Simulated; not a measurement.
Here is the system:

Sb2Pt:
```cif
data_Pt4Sb8
_chemical_formula_sum 'Pt4 Sb8'
_space_group_name_H-M_alt 'Pa-3'
_space_group_IT_number 205
_space_group_name_Hall '-P 2ac 2ab 3'
_cell_length_a 6.42063
_cell_length_b 6.42063
_cell_length_c 6.42063
_cell_angle_alpha 90.000
_cell_angle_beta 90.000
_cell_angle_gamma 90.000
loop_
_atom_site_label
_atom_site_type_symbol
_atom_site_symmetry_multiplicity
_atom_site_Wyckoff_symbol
_atom_site_fract_x
_atom_site_fract_y
_atom_site_fract_z
_atom_site_occupancy
Pt1 Pt 4 a 0.00000 0.00000 0.00000 1
Sb1 Sb 8 c 0.37469 0.37469 0.37469 1
```

This is the LDA-relaxed structure.

All from LDA (plane waves, PAW), unless another level is named. Estimate the electronic character.

no gap, with almost no states at the Fermi level (zero-gap or semimetallic).

And the formation energy from the elements (no fitted shifts)?

-0.51 eV/atom.

The LDA relaxation kept the symmetry of its start; of distortions, only those at the zone centre were tested. No spin polarisation was allowed. The measured gap is 0.11 eV (0 K or low temperature; as given in Y. Saeed, N. Singh, D. Parker et al., Journal of Applied Physics (2013), arXiv:1402.4256), which this level misses. The references are the lowest solids computed at this level, not always the standard phases. Scalar-relativistic: spin–orbit coupling is off unless named, which matters more the heavier the elements.

Potentials: the later of the program's two PAW sets.
